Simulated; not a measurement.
According to the unnamed program at the PBE level (PAW), WSe2 in the hexagonal phase (P6_3/mmc; W on 2c, Se on 4f) relaxes to a = 3.321 Å, c = 15.227 Å. W has 6 nearest neighbours from 2.55 Å (trigonal prismatic); Se has 3 nearest neighbours from 2.55 Å (trigonal pyramidal). Its formation energy from the elements is -0.56 eV/atom, with no fitted shifts.

The Kohn–Sham gap is 1.47 eV (indirect). The valence maximum lies at K and the conduction minimum on the K–Γ line, 48 % of the way from K (6 equivalent valleys).

Measured, for comparison: gap (eV) 1.20 [bulk 2H; room temperature; as given in Carlos M. O. Bastos, Rafael Besse, Juarez L. F. Da Silva et al., Physical Review Materials (2019), arXiv:1903.08112] against 1.47 (no spin–orbit coupling); a (Å) 3.282 [room temperature; 300 K; as given in arXiv:1605.07067] against 3.321; c (Å) 12.960 [room temperature; 300 K; as given in arXiv:1605.07067] against 15.227 (so far off that another phase or state, or a fault of the measured value, is possible). The calculation is for a static lattice.

The PBE relaxation kept the symmetry of its start. The run is not spin-polarised. The volume lies over 15 % above that of the usual cell of this phase: another minimum, or an error of the functional. A crystal of weakly bound layers computed without a dispersion correction: the cell and the soft elastic constants depend strongly on that. The references are the lowest solids computed at this level, not always the standard phases. Spin–orbit coupling is left out wherever it is not named.

Potentials: the earlier of the program's two PAW sets.
